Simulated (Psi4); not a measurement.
# OF2 (oxygen difluoride): M06-2X/cc-pVTZ, part 2 of 2

Psi4 1.11.

## Step 3: The doublet cation: a single-point energy at UM06-2X/cc-pVTZ

job.json

```json
{
 "schema_name": "qcschema_input",
 "schema_version": 1,
 "molecule": {
  "schema_name": "qcschema_molecule",
  "schema_version": 2,
  "symbols": ["F", "O", "F"],
  "geometry": [1.80145702, -0.64243129, 0.92269657, 0.00098266, 1.06563546, 0.11723861, -1.80243967, -0.42322306, -1.03993518],
  "molecular_charge": 1,
  "molecular_multiplicity": 2,
  "fix_symmetry": "c1"
 },
 "driver": "energy",
 "model": {
  "method": "m06-2x",
  "basis": "cc-pVTZ"
 },
 "keywords": {
  "reference": "uks",
  "puream": true,
  "e_convergence": 1e-09,
  "d_convergence": 1e-08,
  "scf_type": "pk",
  "dft_radial_points": 99,
  "dft_spherical_points": 590,
  "maxiter": 100,
  "scf_properties": ["MAYER_INDICES", "QUADRUPOLE", "DIPOLE"]
 }
}
```

The run is started by

```
$ psi4 --qcschema job.json -n 1 --memory 2200MB
```

stdout:

```text
Psi4 1.11 release

   => Loading Basis Set <=

    Name: CC-PVTZ
    Role: ORBITAL
    Keyword: BASIS

         ---------------------------------------------------------
                                   SCF
                              UKS Reference
                        1 Threads,   2098 MiB Core
         ---------------------------------------------------------

  ==> Geometry <==

    Molecular point group: c1
    Full point group: Cs

    Geometry (in Bohr), charge = 1, multiplicity = 2:

       Center              X                  Y                   Z               Mass
    ------------   -----------------  -----------------  -----------------  -----------------
         F            2.026268380982    -0.585820286374     0.000000000000    18.998403162730
         O            0.060654645667     1.130083298430     0.000000000000    15.994914619570
         F           -2.077334034786    -0.365606300196    -0.000000000000    18.998403162730

  Running in c1 symmetry.

  Rotational constants: A =      2.06805  B =      0.37526  C =      0.31762 [cm^-1]
  Rotational constants: A =  61998.71944  B =  11249.89325  C =   9522.07761 [MHz]
  Nuclear repulsion =   74.899326465637344

  Charge       = 1
  Multiplicity = 2
  Electrons    = 25
  Nalpha       = 13
  Nbeta        = 12

  ==> Algorithm <==

  SCF Algorithm Type is PK.
  DIIS enabled.
  MOM disabled.
  Fractional occupation disabled.
  Guess Type is SAD.
  Energy threshold   = 1.00e-09
  Density threshold  = 1.00e-08
  Integral threshold = 1.00e-12

  ==> Primary Basis <==

  Basis Set: CC-PVTZ
    Blend: CC-PVTZ
    Number of shells: 30
    Number of basis functions: 90
    Number of Cartesian functions: 105
    Spherical Harmonics?: true
    Max angular momentum: 3

  ==> DFT Potential <==

   => LibXC <=

    Version 7.1.2

   => Composite Functional: M06-2X <=

    Deriv               =              1
    GGA                 =           TRUE
    Meta                =           TRUE

    Exchange Hybrid     =           TRUE
    MP2 Hybrid          =          FALSE

   => Exchange Functionals <=

    1.0000   XC_HYB_MGGA_X_M06_2X

   => Exact (HF) Exchange <=

    0.5400               HF

   => Correlation Functionals <=

    1.0000   XC_MGGA_C_M06_2X

   => LibXC Density Thresholds  <==

    XC_MGGA_C_M06_2X:  1.00E-12
    XC_HYB_MGGA_X_M06_2X:  1.00E-15

   => Molecular Quadrature <=

    Radial Scheme          =       TREUTLER
    Pruning Scheme         =           NONE
    Nuclear Scheme         =       TREUTLER

    Blocking Scheme        =         OCTREE
    BS radius alpha        =              1
    Pruning alpha          =              1
    Radial Points          =             99
    Spherical Points       =            590
    Total Points           =         166978
    Total Blocks           =           1296
    Max Points             =            256
    Max Functions          =             90
    Weights Tolerance      =       1.00E-15

  ==> Integral Setup <==

  Using in-core PK algorithm.
   Calculation information:
      Number of atoms:                   3
      Number of AO shells:              30
      Number of primitives:             78
      Number of atomic orbitals:       105
      Number of basis functions:        90

      Integral cutoff                 1.00e-12
      Number of threads:                 1

  Performing in-core PK
  Using 16773120 doubles for integral storage.
  We computed 107721 shell quartets total.
  Whereas there are 108345 unique shell quartets.

  ==> DiskJK: Disk-Based J/K Matrices <==

    J tasked:                  Yes
    K tasked:                  Yes
    wK tasked:                  No
    Memory [MiB]:              628
    Schwarz Cutoff:          1E-12

  Cached 100.0% of DFT collocation blocks in 0.923 [GiB].

  Minimum eigenvalue in the overlap matrix is 7.8656116208E-03.
  Reciprocal condition number of the overlap matrix is 2.0838208867E-03.
    Using symmetric orthogonalization.

  ==> Pre-Iterations <==

  SCF Guess: Superposition of Atomic Densities via on-the-fly atomic UHF (no occupation information).

   -------------------------
    Irrep   Nso     Nmo
   -------------------------
     A         90      90
   -------------------------
    Total      90      90
   -------------------------

  ==> Iterations <==

                        Total Energy        Delta E     RMS |[F,P]|

   @UKS iter SAD:  -274.15950061242995   -2.74160e+02   0.00000e+00
   @UKS iter   1:  -273.98239023886259    1.77110e-01   7.80410e-03 DIIS/ADIIS
   @UKS iter   2:  -273.66635710338289    3.16033e-01   1.43875e-02 DIIS/ADIIS
   @UKS iter   3:  -274.15701203390421   -4.90655e-01   2.11254e-03 DIIS/ADIIS
   @UKS iter   4:  -274.16588135514320   -8.86932e-03   4.71829e-04 DIIS/ADIIS
   @UKS iter   5:  -274.16676337035722   -8.82015e-04   1.11525e-04 DIIS/ADIIS
   @UKS iter   6:  -274.16696879515411   -2.05425e-04   7.20243e-05 DIIS
   @UKS iter   7:  -274.16707768567096   -1.08891e-04   3.13236e-05 DIIS
   @UKS iter   8:  -274.16710653523916   -2.88496e-05   1.10172e-05 DIIS
   @UKS iter   9:  -274.16710975386491   -3.21863e-06   7.81822e-06 DIIS
   @UKS iter  10:  -274.16711027899134   -5.25126e-07   5.07752e-06 DIIS
   @UKS iter  11:  -274.16711071094522   -4.31954e-07   1.00498e-06 DIIS
   @UKS iter  12:  -274.16711072153203   -1.05868e-08   1.73858e-07 DIIS
   @UKS iter  13:  -274.16711072202293   -4.90900e-10   6.03739e-08 DIIS
   @UKS iter  14:  -274.16711072208471   -6.17888e-11   2.58820e-08 DIIS
   @UKS iter  15:  -274.16711072209444   -9.72022e-12   8.55781e-09 DIIS
  Energy and wave function converged.

  ==> Post-Iterations <==

   Electrons on quadrature grid:
      Nalpha   =   13.0000002695 ; deviation = 2.695e-07
      Nbeta    =   12.0000002599 ; deviation = 2.599e-07
      Ntotal   =   25.0000005293 ; deviation = 5.293e-07

   @Spin Contamination Metric:   8.659916085E-03
   @S^2 Expected:                7.500000000E-01
   @S^2 Observed:                7.586599161E-01
   @S   Expected:                5.000000000E-01
   @S   Observed:                5.000000000E-01

    Orbital Energies [Eh]
    ---------------------

    Alpha Occupied:

       1A    -25.758290     2A    -25.758276     3A    -20.374167
       4A     -1.934977     5A     -1.788697     6A     -1.508819
       7A     -1.117073     8A     -1.116172     9A     -1.088359
      10A     -0.974697    11A     -0.937077    12A     -0.930970
      13A     -0.893903

    Alpha Virtual:

      14A     -0.423334    15A     -0.392094    16A      0.245706
      17A      0.248597    18A      0.248763    19A      0.390874
      20A      0.442703    21A      0.470769    22A      0.492077
      23A      0.499942    24A      0.528759    25A      0.623576
      26A      0.951181    27A      0.962107    28A      0.979183
      29A      1.015814    30A      1.168317    31A      1.524268
      32A      1.546703    33A      1.612335    34A      1.640387
      35A      1.671556    36A      1.721055    37A      1.812716
      38A      2.020510    39A      2.035953    40A      2.206332
      41A      2.274958    42A      2.363553    43A      3.104962
      44A      3.405197    45A      3.531922    46A      4.089006
      47A      4.092559    48A      4.126655    49A      4.155391
      50A      4.304837    51A      4.374317    52A      4.546013
      53A      4.630186    54A      4.714005    55A      4.738364
      56A      4.754351    57A      5.202289    58A      5.271569
      59A      5.703477    60A      5.731424    61A      5.837554
      62A      6.084222    63A      6.319494    64A      6.472748
      65A      6.486331    66A      6.486940    67A      6.487918
      68A      6.488672    69A      6.506641    70A      6.510461
      71A      6.560963    72A      6.732650    73A      6.836456
      74A      6.886760    75A      6.951595    76A      7.002359
      77A      7.438149    78A      7.531105    79A      7.832649
      80A      7.844761    81A      7.845337    82A      7.861907
      83A      8.194012    84A      8.206988    85A      8.208317
      86A      8.319683    87A      8.863955    88A      9.229527
      89A     10.063009    90A     10.150070

    Beta Occupied:

       1A    -25.752370     2A    -25.752347     3A    -20.354698
       4A     -1.903113     5A     -1.771090     6A     -1.454747
       7A     -1.098208     8A     -1.065927     9A     -1.007202
      10A     -0.925466    11A     -0.924360    12A     -0.904252

    Beta Virtual:

      13A     -0.569399    14A     -0.400224    15A     -0.367957
      16A      0.248431    17A      0.253086    18A      0.274753
      19A      0.394816    20A      0.446745    21A      0.471603
      22A      0.507274    23A      0.514221    24A      0.533665
      25A      0.624599    26A      0.959699    27A      0.983118
      28A      1.003407    29A      1.031227    30A      1.169215
      31A      1.527932    32A      1.562169    33A      1.618982
      34A      1.645802    35A      1.684175    36A      1.728300
      37A      1.812111    38A      2.033145    39A      2.049130
      40A      2.211343    41A      2.280083    42A      2.368429
      43A      3.212703    44A      3.412651    45A      3.534189
      46A      4.090324    47A      4.116717    48A      4.157081
      49A      4.157606    50A      4.310837    51A      4.390083
      52A      4.561315    53A      4.649023    54A      4.745175
      55A      4.758838    56A      4.761409    57A      5.203504
      58A      5.301508    59A      5.782237    60A      5.807849
      61A      5.858337    62A      6.117693    63A      6.325502
      64A      6.471273    65A      6.490580    66A      6.491457
      67A      6.492248    68A      6.492841    69A      6.502515
      70A      6.508977    71A      6.560404    72A      6.764740
      73A      6.834484    74A      6.878268    75A      6.949202
      76A      7.013624    77A      7.425704    78A      7.520730
      79A      7.851119    80A      7.860060    81A      7.860841
      82A      7.876722    83A      8.178121    84A      8.206507
      85A      8.208356    86A      8.305247    87A      8.856945
      88A      9.232538    89A     10.067041    90A     10.157594

    Final Occupation by Irrep:
              A
    DOCC [    12 ]
    SOCC [     1 ]
    NA   [    13 ]
    NB   [    12 ]

  @UKS Final Energy:  -274.16711072209444

   => Energetics <=

    Nuclear Repulsion Energy =             74.8993264656373441
    One-Electron Energy =                -519.6478626635332603
    Two-Electron Energy =                 184.3638716515858107
    DFT Exchange-Correlation Energy =     -13.7824461757842691
    Empirical Dispersion Energy =           0.0000000000000000
    VV10 Nonlocal Energy =                  0.0000000000000000
    Total Energy =                       -274.1671107220943782

  UHF NO Occupations:
  HONO-2 :   11  A 1.9986984
  HONO-1 :   12  A 1.9985908
  HONO-0 :   13  A 1.0000000
  LUNO+0 :   14  A 0.0014092
  LUNO+1 :   15  A 0.0013016
  LUNO+2 :   16  A 0.0010695
  LUNO+3 :   17  A 0.0003653

Computation Completed

Properties will be evaluated at   0.000000,   0.000000,   0.000000 [a0]

Properties computed using the SCF density matrix

 Multipole Moments:

 ------------------------------------------------------------------------------------
     Multipole            Electronic (a.u.)      Nuclear  (a.u.)        Total (a.u.)
 ------------------------------------------------------------------------------------

 L = 1.  Multiply by 2.5417464519 to convert [e a0] to [Debye]
 Dipole X            :         -0.0076725            0.0256463            0.0179738
 Dipole Y            :         -0.1432152            0.4778271            0.3346119
 Dipole Z            :         -0.0000000            0.0000000           -0.0000000
 Magnitude           :                                                    0.3350943

 L = 2.  Multiply by 1.3450342976 to convert [e a0^2] to [Debye ang]
 Quadrupole XX       :        -82.7364831           75.8191541           -6.9173290
 Quadrupole XY       :          3.2086025           -3.2995260           -0.0909235
 Quadrupole XZ       :         -0.0000000            0.0000000            0.0000000
 Quadrupole YY       :        -23.1152939           14.5083865           -8.6069075
 Quadrupole YZ       :         -0.0000000            0.0000000           -0.0000000
 Quadrupole ZZ       :         -9.4579066            0.0000000           -9.4579066
 Traceless XX        :        -44.2999219           45.7099739            1.4100520
 Traceless YY        :         15.3212673          -15.6007937           -0.2795264
 Traceless ZZ        :         28.9786546          -30.1091802           -1.1305256

 ------------------------------------------------------------------------------------

  Mayer Bond Indices:

  Total Bond Index:
  Irrep: 1 Size: 3 x 3

                 1                   2                   3

    1     0.00000000000000     1.19123358405058     0.10143926878637
    2     1.19123358405058     0.00000000000000     1.19121712001241
    3     0.10143926878637     1.19121712001241     0.00000000000000

  Alpha Contribution:
  Irrep: 1 Size: 3 x 3

                 1                   2                   3

    1     0.00000000000000     0.48050819583518     0.02734538286982
    2     0.48050819583518     0.00000000000000     0.48050711284278
    3     0.02734538286982     0.48050711284278     0.00000000000000

  Beta Contribution:
  Irrep: 1 Size: 3 x 3

                 1                   2                   3

    1     0.00000000000000     0.71072538821540     0.07409388591655
    2     0.71072538821540     0.00000000000000     0.71071000716964
    3     0.07409388591655     0.71071000716964     0.00000000000000

  Atomic Valences:

 #  #
 Irrep: 1
      1:    1.292672852836947
      2:    2.382450704062996
      3:    1.292656388798778

	total time  =         41 seconds =       0.68 minutes

    Psi4 run time: 0:00:40.80
```

The result, in JSON:

```text
{
 "driver": "energy",
 "model": {
  "method": "m06-2x",
  "basis": "cc-pVTZ"
 },
 "success": true,
 "return_result": -274.16711072209444,
 "properties": {
  "calcinfo_nbasis": 90,
  "calcinfo_nmo": 90,
  "calcinfo_nalpha": 13,
  "calcinfo_nbeta": 12,
  "calcinfo_natom": 3,
  "nuclear_repulsion_energy": 74.89932646563734,
  "return_energy": -274.16711072209444,
  "scf_one_electron_energy": -519.6478626635333,
  "scf_two_electron_energy": 184.3638716515858,
  "scf_xc_energy": -13.78244617578427,
  "scf_dipole_moment": [0.017973762754808387, 0.33461187006069026, -4.319043638117189e-16],
  "scf_total_energy": -274.16711072209444,
  "scf_iterations": 15
 }
}
```

Wall time 44 s (1 thread of Intel Xeon at 2.50GHz (Skylake/Cascade Lake), shared host); peak memory 1.3 GiB.

## Step 4: Results

What follows sums up all 2 parts.

Level: M06-2X/cc-pVTZ.

| quantity | value |
| --- | --- |
| singlet OF2: total energy | -274.66707 Eh |
| singlet OF2: dipole moment | 0.29 D |
| singlet OF2: HOMO energy | -11.85 eV |
| singlet OF2: LUMO energy | -0.19 eV |
| singlet OF2: HOMO–LUMO gap | 11.66 eV |
| singlet OF2: largest force on an atom | 0.300 eV/Å |
| doublet cation: total energy | -274.16711 Eh |
| doublet cation: HOMO energy (highest over α and β) | -24.32 eV |
| doublet cation: LUMO energy (lowest over α and β) | -15.49 eV |
| doublet cation: ⟨S²⟩ | 0.759 |
| vertical ionisation energy (to the doublet cation) | 13.605 eV |

Removing an electron at fixed nuclei costs 13.60 eV (314 kcal/mol). The largest force (singlet OF2) is 0.30 eV/Å: the shape isn't a stationary point for this species at this level. −ε(HOMO) before ionisation, 11.85 eV, is 1.76 eV below this ionisation energy. At M06-2X/cc-pVTZ: Experiment gives 0.30 D for the dipole moment (NIST CCCBDB), so the computed value is 0.01 D (3 %) too low.
